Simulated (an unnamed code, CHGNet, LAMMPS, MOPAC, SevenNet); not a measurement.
How well does each level of theory give the elastic constant C12 of rutile SnO2?

Reference value: 177 GPa (measured, temperature not stated, no zero-point or thermal correction; as tabulated in Oses et al. (2018), arXiv:1811.08464).

```
level (code)                                  value (GPa)  cell (Å³/atom)
--------------------------------------------  -----------  --------------
ionic model lewis1985b (shell model, LAMMPS)          189           12.30
ionic model woodley1999 (rigid ions, LAMMPS)          311           11.91
PM6 semi-empirical Hartree-Fock (MOPAC)               217           14.14
CHGNet-r²SCAN                                         145           12.15
SevenNet-l3i5                                         141           12.61
LDA (unnamed code)                                   (withheld)           11.86
PBE (unnamed code)                                          140           12.58
PBEsol (unnamed code)                                (withheld)           12.18
r²SCAN (unnamed code)                                       174           12.09
HSE06 (unnamed code)                                        173           12.02
PBE0 (unnamed code)                                         175           12.01
```

Q: Fill in the missing entries.

A: 
- LDA (unnamed code), value (GPa): 179
- PBEsol (unnamed code), value (GPa): 161

Differences against the reference: ionic model lewis1985b +6.8 %, ionic model woodley1999 +76 %, PM6 semi-empirical Hartree-Fock (MOPAC) +23 %, CHGNet-r²SCAN -18.1 %, SevenNet-l3i5 -20 %, LDA +1.1 %, PBE -21 %, PBEsol -9.0 %, r²SCAN -1.7 %, HSE06 -2.3 %, PBE0 -1.1 %.

The reference's temperature isn't stated, so close values are not ranked against it. Off by more than 25 %, or 35 % on the side where a correction would as a rule narrow the miss (bounds picked here): ionic model woodley1999 (+76 %).

The reference isn't brought to a static lattice, while the calculations are for one, so the differences are not the levels' errors alone.  PM6 semi-empirical Hartree-Fock (MOPAC): the method was fitted mainly to molecules. PM6 semi-empirical Hartree-Fock (MOPAC): the run uses a supercell at the zone centre in place of a k mesh. Each level is taken at its own relaxed cell. Cutoffs differ between the levels. The unnamed code's density-functional and Hartree–Fock values are scalar-relativistic unless marked +SOC, with PAW data made under PBE.

Empirical potentials (ionic model lewis1985b, ionic model woodley1999) are fitted to chosen data: where that held the value shown, agreement is built in, and what lay outside the fit can be far off. Machine-learned potentials (CHGNet-r²SCAN, SevenNet-l3i5) are trained on DFT data: a solid inside that data is no test of them.

Differences are worked out from the printed values.
